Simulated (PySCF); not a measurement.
Molecule: `CCl`, CH$_{3}$Cl.

Geometry (Å), atoms numbered from 1 in this order:
```xyz
5

C    -0.1195   -0.0584   -0.0178
Cl    1.5934    0.4020    0.0514
H    -0.2120   -1.0233   -0.5316
H    -0.5109   -0.1415    1.0037
H    -0.6761    0.7107   -0.5678
```

Spin–spin couplings on one PBE0-D3(BJ)/def2-SVP geometry, PySCF 2.14, gas phase, non-relativistic, equivalent pairs averaged; isotopes ¹³C, ¹H; basis pcJ-1.

Reference values (Hz): ¹J(C1,H3) = 147.6 (measured; gas, zero-density limit; Jackowski, Chemistry 2025, 7, 16).

Question: How do the couplings (Hz) change with the functional? Times are CPU seconds on shared hosts with different chips, so compare them loosely.

Answer: 
| functional | functions | ¹J(C1,H3) | abs. error | core-s |
| --- | --- | --- | --- | --- |
| HF | 88 | 190.5 | 42.9 | 1.2 |
| LDA | 88 | 119.0 | 28.6 | 1.9 |
| PBE | 88 | 142.4 | 5.2 | 2.9 |
| KT2 | 88 | 151.5 | 3.9 | 3.1 |
| B3LYP | 88 | 156.2 | 8.6 | 2.3 |
| PBE0 | 88 | 147.5 | 0.1 | 2.7 |
| B97-2 | 88 | 141.5 | 6.0 | 2.7 |
| BHandHLYP | 88 | 168.3 | 20.7 | 5.2 |
| CAM-B3LYP | 88 | 153.6 | 6.0 | 6 |

Errors compare magnitudes, without vibrational corrections. Closest: PBE0; furthest: HF.

Hardware used for the timed runs behind this: one thread of Arm Neoverse V1 (where recorded). Some machines were shared with other jobs.
